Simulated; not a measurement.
**AlHO (singlet): one geometry, many settings at a displaced geometry (v1)**

Aim: run AlHO (singlet) at one geometry under a spread of methods and options, and see what each costs and gives.

Method: the settings change from run to run; program: unnamed code, Gaussian basis.

10 further runs of the same task are left out: 3 for a known fault of the program, 2 that didn't finish, 5 set aside as unsound or not needed.

## Step 1: The system

The geometry is a PBE0/def2-TZVP stationary point (not a proven minimum) with its atoms shifted at random (size 0.040 Å).

3 atoms, charge 0, spin multiplicity 1.

Atoms are counted from 1 here; the program's logs count them from 0.

Bond lengths: Al1–O2 1.605 Å, Al1–H3 1.516 Å. Angles: O2–Al1–H3 178.0°.

## Step 2: CCSDT on RHF/cc-pVDZ

Input file in.yaml:

```yaml
crystal:
  periodic: [false, false, false]
  atoms:
    - {symbol: Al, position_ang: [-0.015433, -0.009008, 0.030111]}
    - {symbol: O, position_ang: [-0.016266, -0.025151, -1.574790]}
    - {symbol: H, position_ang: [0.031698, 0.034159, 1.544679]}
basis:
  gaussian: {orbitals: cc-pVDZ}
magnetization: {spin_polarized: false}
correlation: {method: ccsdt, electrons: outside_noble_gas, diis_vectors: 2}
```

Run with:

```console
$ dft run in.yaml --threads 1 --pin off --events-out ev --progress --plain --max-ram 2393MiB
```

The log of the run:

```text
Functional definition: HF
  name "HF"
  cite "Fock, Z. Phys. 61, 126 (1930) doi:10.1007/BF01340294"
  parent pbe
  exchange = exact_x
  correlation = 0
635 factors; integrals over basis functions are off by at most 1.4e-7 eV
mean field evaluation 1: about -8628.0674 eV, gradient 5.2e1 eV
mean field evaluation 2: about -8628.0705 eV, gradient 5.2e1 eV
mean field evaluation 4: about -8634.4957 eV, gradient 4.0e0 eV
mean field evaluation 8: about -8634.5693 eV, gradient 1.1e-3 eV
mean field evaluation 16: about -8634.5645 eV, gradient 1.7e-1 eV
mean field -8634.56926959 eV, -317.3145679361 hartree, gradient 1.3e-6 eV, S^2 0.000000; 0 other end points of the search recorded, 0 dependent functions left out
6 core orbitals not correlated: weight in the atoms' cores, before any rotation towards them, 1.000 or more for the frozen orbitals, at most 0.000 for the correlated occupied ones
reference -8634.56926959 eV, -317.3145679361 hartree; 5, 5 occupied and 26, 26 virtual orbitals, 635 factors
second order -7.30255943 eV of doubles, -0.00000000 eV of singles
cycle   1  -6.81824779 eV  change    4.8e-1 eV  update   1.8e-1
cycle   2  -7.34058736 eV  change   -5.2e-1 eV  update   1.6e-1
cycle   3  -7.64974503 eV  change   -3.1e-1 eV  update   4.8e-2
cycle   4  -7.61327340 eV  change    3.6e-2 eV  update   2.3e-2
cycle   5  -7.68106074 eV  change   -6.8e-2 eV  update   2.1e-2
cycle   6  -7.69059460 eV  change   -9.5e-3 eV  update   4.4e-3
cycle   7  -7.68018877 eV  change    1.0e-2 eV  update   2.6e-3
cycle   8  -7.68214785 eV  change   -2.0e-3 eV  update   1.4e-3
cycle   9  -7.68259111 eV  change   -4.4e-4 eV  update   1.1e-3
cycle  10  -7.68183142 eV  change    7.6e-4 eV  update   6.9e-4
cycle  11  -7.68228928 eV  change   -4.6e-4 eV  update   3.3e-4
cycle  12  -7.68227645 eV  change    1.3e-5 eV  update   2.5e-4
cycle  13  -7.68223357 eV  change    4.3e-5 eV  update   2.6e-4
cycle  14  -7.68253593 eV  change   -3.0e-4 eV  update   1.4e-4
cycle  15  -7.68251535 eV  change    2.1e-5 eV  update   6.5e-5
cycle  16  -7.68257746 eV  change   -6.2e-5 eV  update   3.7e-5
cycle  17  -7.68263939 eV  change   -6.2e-5 eV  update   2.9e-5
cycle  18  -7.68263901 eV  change    3.8e-7 eV  update   1.8e-5
cycle  19  -7.68264594 eV  change   -6.9e-6 eV  update   1.1e-5
cycle  20  -7.68264794 eV  change   -2.0e-6 eV  update   5.7e-6
cycle  21  -7.68264646 eV  change    1.5e-6 eV  update   2.8e-6
cycle  22  -7.68264910 eV  change   -2.6e-6 eV  update   2.0e-6
cycle  23  -7.68264756 eV  change    1.5e-6 eV  update   1.2e-6
cycle  24  -7.68264759 eV  change   -3.7e-8 eV  update   9.8e-7
Total energy: -8642.25191718 eV, -317.5969000276 hartree
```

Run time: 1.4 s. Hardware: 1 thread of Arm Neoverse V2, shared host.

From the report: correlation -7.6826 eV; T1 0.038; largest double amplitude 0.07.

## Step 3: CASSCF(10,7)/cc-pVDZ

in.yaml, as its differences from that of step 2:

```diff
@@ -8,3 +8,2 @@
   gaussian: {orbitals: cc-pVDZ}
-magnetization: {spin_polarized: false}
-correlation: {method: ccsdt, electrons: outside_noble_gas, diis_vectors: 2}
+correlation: {active_space: {window: {electrons: 10, orbitals: 7}}}
```

Launched as before.

The log of the run:

```text
Functional definition: HF
  name "HF"
  cite "Fock, Z. Phys. 61, 126 (1930) doi:10.1007/BF01340294"
  parent pbe
  exchange = exact_x
  correlation = 0
351 factors; integrals over basis functions are off by at most 1.1e-3 eV
mean field evaluation 1: about -8628.0676 eV, gradient 5.2e1 eV
mean field evaluation 2: about -8628.0705 eV, gradient 5.2e1 eV
mean field evaluation 4: about -8634.4956 eV, gradient 4.0e0 eV
mean field evaluation 8: about -8634.5691 eV, gradient 1.1e-3 eV
mean field -8634.56911478 eV, -317.3145622470 hartree, gradient 1.2e-6 eV, S^2 0.000000; 0 other end points of the search recorded, 0 dependent functions left out
reference -8634.56911478 eV, -317.3145622470 hartree; 11, 11 occupied and 26, 26 virtual orbitals, 351 factors
state -8636.47200726 eV, -317.3844922560 hartree
Total energy: -8636.47200726 eV, -317.3844922560 hartree
```

It took 0.63 s on 1 thread of Arm Neoverse V2, shared host.

From the report: 441 determinants; active occupations 2.00, 2.00, 2.00, 1.95, 1.95, 0.05, 0.05.

## Step 4: HF/def2-TZVP

in.yaml, as its differences from that of step 3:

```diff
@@ -7,3 +7,5 @@
 basis:
-  gaussian: {orbitals: cc-pVDZ}
-correlation: {active_space: {window: {electrons: 10, orbitals: 7}}}
+  gaussian: {orbitals: def2-TZVP}
+magnetization: {spin_polarized: false}
+hamiltonian: {xc: hf}
+output: {orbitals: {seedname: orbitals}}
```

Launched as before.

The log of the run:

```text
Functional definition: HF
  name "HF"
  cite "Fock, Z. Phys. 61, 126 (1930) doi:10.1007/BF01340294"
  parent pbe
  exchange = exact_x
  correlation = 0
543 factors; their error is unknown
mean field evaluation 1: about -8629.1076 eV, gradient 5.5e1 eV
mean field evaluation 2: about -8623.8131 eV, gradient 7.7e1 eV
mean field evaluation 4: about -8635.7769 eV, gradient 8.0e-1 eV
mean field evaluation 8: about -8635.8653 eV, gradient 2.0e-1 eV
mean field -8635.86541826 eV, -317.3622005214 hartree, gradient 1.8e-5 eV, S^2 0.000000; 0 other end points of the search recorded, 0 dependent functions left out
reference -8635.86541826 eV, -317.3622005214 hartree; 11, 11 occupied and 63, 63 virtual orbitals, 543 factors
Total energy: -8635.86541826 eV, -317.3622005214 hartree
```

Run time: 0.21 s. Hardware: 1 thread of Arm Neoverse V2, shared host.

## Step 5: HF/cc-pVDZ

in.yaml, as its differences from that of step 4:

```diff
@@ -7,5 +7,5 @@
 basis:
-  gaussian: {orbitals: def2-TZVP}
-magnetization: {spin_polarized: false}
+  gaussian: {orbitals: cc-pVDZ}
+magnetization: {spin_polarized: true, initial_magnetization: 0}
 hamiltonian: {xc: hf}
-output: {orbitals: {seedname: orbitals}}
+output: {forces: true, orbitals: {seedname: orbitals}}
```

Launched as before.

The log of the run:

```text
Functional definition: HF
  name "HF"
  cite "Fock, Z. Phys. 61, 126 (1930) doi:10.1007/BF01340294"
  parent pbe
  exchange = exact_x
  correlation = 0
351 factors; integrals over basis functions are off by at most 1.1e-3 eV
mean field evaluation 1: about -8628.0676 eV, gradient 3.7e1 eV
mean field evaluation 2: about -8628.0705 eV, gradient 3.7e1 eV
mean field evaluation 4: about -8634.4956 eV, gradient 2.8e0 eV
mean field evaluation 8: about -8634.5691 eV, gradient 7.4e-4 eV
mean field evaluation 16: about -8634.2765 eV, gradient 2.0e0 eV
mean field evaluation 32: about -8631.1135 eV, gradient 1.4e1 eV
mean field evaluation 64: about -8631.6955 eV, gradient 1.7e0 eV
mean field -8634.56911478 eV, -317.3145622470 hartree, gradient 2.6e-5 eV, S^2 0.000000; 1 other end points of the search recorded, 0 dependent functions left out
the calculation of the forces begins
reference -8634.56911478 eV, -317.3145622470 hartree; 11, 11 occupied and 26, 26 virtual orbitals, 351 factors
Total energy: -8634.56911478 eV, -317.3145622470 hartree
Atom 0 at    -0.015433    -0.009008     0.030111 Å, force     0.051647     0.019112    -1.232984 eV/Å
Atom 1 at    -0.016266    -0.025151    -1.574790 Å, force    -0.035823    -0.016595     0.512589 eV/Å
Atom 2 at     0.031698     0.034159     1.544679 Å, force    -0.015824    -0.002516     0.720394 eV/Å
Dipole moment:    -0.011829     0.004048     1.146911 e Å
```

Wall time 0.36 s (1 thread of Arm Neoverse V2, shared host).

From the report: ⟨S²⟩ of the determinant 0.000 (pure singlet: 0.00).

## Step 6: CCSD on RHF/def2-SVP

Input file in.yaml:

```yaml
crystal:
  periodic: [false, false, false]
  atoms:
    - {symbol: Al, position_ang: [-0.015433, -0.009008, 0.030111]}
    - {symbol: O, position_ang: [-0.016266, -0.025151, -1.574790]}
    - {symbol: H, position_ang: [0.031698, 0.034159, 1.544679]}
basis:
  gaussian: {orbitals: def2-SVP}
magnetization: {spin_polarized: false}
correlation: {method: ccsd, electrons: outside_noble_gas}
scf: {lower_state_search: off}
output: {forces: true}
```

Same command.

The log of the run:

```text
Functional definition: HF
  name "HF"
  cite "Fock, Z. Phys. 61, 126 (1930) doi:10.1007/BF01340294"
  parent pbe
  exchange = exact_x
  correlation = 0
these checks for a lower state are left out or cut short: starts, cluster_reference, orbital_swaps, neighbouring_geometries, increment
337 factors; integrals over basis functions are off by at most 1.2e-3 eV
mean field evaluation 1: about -8624.2685 eV, gradient 5.2e1 eV
mean field evaluation 2: about -8624.2728 eV, gradient 5.2e1 eV
mean field evaluation 4: about -8630.6736 eV, gradient 4.3e0 eV
mean field evaluation 8: about -8630.7488 eV, gradient 1.1e-3 eV
mean field -8630.74878308 eV, -317.1741676465 hartree, gradient 1.7e-6 eV, S^2 0.000000; 0 other end points of the search recorded, 0 dependent functions left out
6 core orbitals not correlated: weight in the atoms' cores, before any rotation towards them, 1.000 or more for the frozen orbitals, at most 0.000 for the correlated occupied ones
reference -8630.74878308 eV, -317.1741676465 hartree; 5, 5 occupied and 26, 26 virtual orbitals, 337 factors
second order -7.26437951 eV of doubles, -0.00000000 eV of singles
cycle   1  -6.79186904 eV  change    4.7e-1 eV  update   1.7e-1
cycle   2  -7.19151643 eV  change   -4.0e-1 eV  update   8.6e-2
cycle   3  -7.32736283 eV  change   -1.4e-1 eV  update   3.7e-2
cycle   4  -7.31535714 eV  change    1.2e-2 eV  update   9.7e-3
cycle   5  -7.31118544 eV  change    4.2e-3 eV  update   2.5e-3
cycle   6  -7.31188202 eV  change   -7.0e-4 eV  update   1.0e-3
cycle   7  -7.31173935 eV  change    1.4e-4 eV  update   3.1e-4
cycle   8  -7.31161654 eV  change    1.2e-4 eV  update   1.3e-4
cycle   9  -7.31165673 eV  change   -4.0e-5 eV  update   5.6e-5
cycle  10  -7.31163632 eV  change    2.0e-5 eV  update   2.8e-5
cycle  11  -7.31162368 eV  change    1.3e-5 eV  update   1.2e-5
cycle  12  -7.31163048 eV  change   -6.8e-6 eV  update   5.1e-6
cycle  13  -7.31163557 eV  change   -5.1e-6 eV  update   2.1e-6
the calculation of the forces begins
Total energy: -8638.06041865 eV, -317.4428652978 hartree
Atom 0 at    -0.015433    -0.009008     0.030111 Å, force     0.033447     0.013333    -0.700403 eV/Å
Atom 1 at    -0.016266    -0.025151    -1.574790 Å, force    -0.026882    -0.016240    -0.003894 eV/Å
Atom 2 at     0.031698     0.034159     1.544679 Å, force    -0.006565     0.002907     0.704297 eV/Å
Dipole moment:    -0.010482     0.002292     0.883366 e Å
Checks for a lower state left out: starts, cluster_reference, orbital_swaps, neighbouring_geometries, increment
```

Run time: 0.36 s. Hardware: 1 thread of Arm Neoverse V2, shared host.

From the report: correlation -7.3116 eV; T1 0.037; largest double amplitude 0.06.

## Step 7: BCCD(T) on RHF/cc-pVTZ

in.yaml, as its differences from that of step 6:

```diff
@@ -7,6 +7,5 @@
 basis:
-  gaussian: {orbitals: def2-SVP}
+  gaussian: {orbitals: cc-pVTZ}
 magnetization: {spin_polarized: false}
-correlation: {method: ccsd, electrons: outside_noble_gas}
-scf: {lower_state_search: off}
+correlation: {method: bccd_t, electrons: valence}
 output: {forces: true}
```

Launched as before.

The log of the run:

```text
Functional definition: HF
  name "HF"
  cite "Fock, Z. Phys. 61, 126 (1930) doi:10.1007/BF01340294"
  parent pbe
  exchange = exact_x
  correlation = 0
475 factors; integrals over basis functions are off by at most 1.1e-3 eV
mean field evaluation 1: about -8629.1223 eV, gradient 5.5e1 eV
mean field evaluation 2: about -8629.1297 eV, gradient 5.5e1 eV
mean field evaluation 4: about -8635.6950 eV, gradient 4.7e0 eV
mean field evaluation 8: about -8635.7851 eV, gradient 1.2e-3 eV
mean field evaluation 16: about -8635.7705 eV, gradient 2.0e-1 eV
mean field -8635.78508605 eV, -317.3592483671 hartree, gradient 3.5e-6 eV, S^2 0.000000; 0 other end points of the search recorded, 0 dependent functions left out
6 core orbitals not correlated: weight in the atoms' cores, before any rotation towards them, 1.000 or more for the frozen orbitals, at most 0.000 for the correlated occupied ones
reference -8635.78508605 eV, -317.3592483671 hartree; 5, 5 occupied and 67, 67 virtual orbitals, 475 factors
second order -9.01058256 eV of doubles, -0.00000000 eV of singles
cycle   1  -8.35388179 eV  change    6.6e-1 eV  update   1.5e-1
cycle   2  -8.75767147 eV  change   -4.0e-1 eV  update   9.9e-2
cycle   3  -8.89607375 eV  change   -1.4e-1 eV  update   3.3e-2
cycle   4  -8.89306973 eV  change    3.0e-3 eV  update   1.5e-2
cycle   5  -8.88316941 eV  change    9.9e-3 eV  update   2.7e-3
cycle   6  -8.88304391 eV  change    1.3e-4 eV  update   1.4e-3
cycle   7  -8.88354625 eV  change   -5.0e-4 eV  update   3.9e-4
cycle   8  -8.88320465 eV  change    3.4e-4 eV  update   1.5e-4
cycle   9  -8.88314230 eV  change    6.2e-5 eV  update   6.2e-5
cycle  10  -8.88318075 eV  change   -3.8e-5 eV  update   3.4e-5
cycle  11  -8.88313602 eV  change    4.5e-5 eV  update   1.6e-5
cycle  12  -8.88314380 eV  change   -7.8e-6 eV  update   8.0e-6
cycle  13  -8.88315946 eV  change   -1.6e-5 eV  update   2.3e-6
cycle  14  -8.88315662 eV  change    2.8e-6 eV  update   8.0e-7
perturbative correction -0.51833308 eV, -0.0190483893 hartree
the calculation of the forces begins
Total energy: -8645.18657575 eV, -317.7047467409 hartree
Atom 0 at    -0.015433    -0.009008     0.030111 Å, force     0.029496     0.013773    -0.410898 eV/Å
Atom 1 at    -0.016266    -0.025151    -1.574790 Å, force    -0.027211    -0.020636    -0.434567 eV/Å
Atom 2 at     0.031698     0.034159     1.544679 Å, force    -0.002285     0.006862     0.845465 eV/Å
Dipole moment:    -0.008539     0.003886     0.926813 e Å
```

Wall time 4.4 s (1 thread of Arm Neoverse V2, shared host); peak memory 0.29 GiB.

From the report: correlation -9.4015 eV; largest double amplitude 0.04.

[end of part 1 of 2]
